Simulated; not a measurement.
ZnAu (CsCl type, space group No. 221), DFT-LDA with PAW potentials, all energies at zero smearing, with the estimated change up to a 700 eV cutoff added, with one set of potentials and settings (totals compare only within such a set). Cell of 2 atoms (1 Zn, 1 Au): -16111.663 eV.

```tsv
element	reference phase	E (eV/atom)
Zn	P6_3/mmc, 2 atoms in the cell	-3246.2618
Au	Fm-3m, 1 atoms in the cell	-12864.9550
```

Formation energy per atom, worked out: (-16111.663 − 1×(-3246.2618) − 1×(-12864.9550))/2 = -0.223 eV/atom (-22 kJ per mol of atoms), at 0 K, without zero-point energy or fitted corrections.

Measured, for comparison: ΔH_f (eV/atom) -0.23 [temperature not stated; as given in Niraj K. Nepal, Santosh Adhikari, Bimal Neupane et al., Physical review. B. (2020), arXiv:2007.11150] against -0.22. The calculation is for a static lattice.

Space group Pm-3m (CsCl type). Symmetry was held in the LDA relaxation; of distortions, only those at the zone centre were tested. The references are the lowest solids computed at this level, not always the standard phases. Scalar-relativistic: spin–orbit coupling is off unless named, which matters more the heavier the elements.

Potentials: the later of the program's two PAW sets.
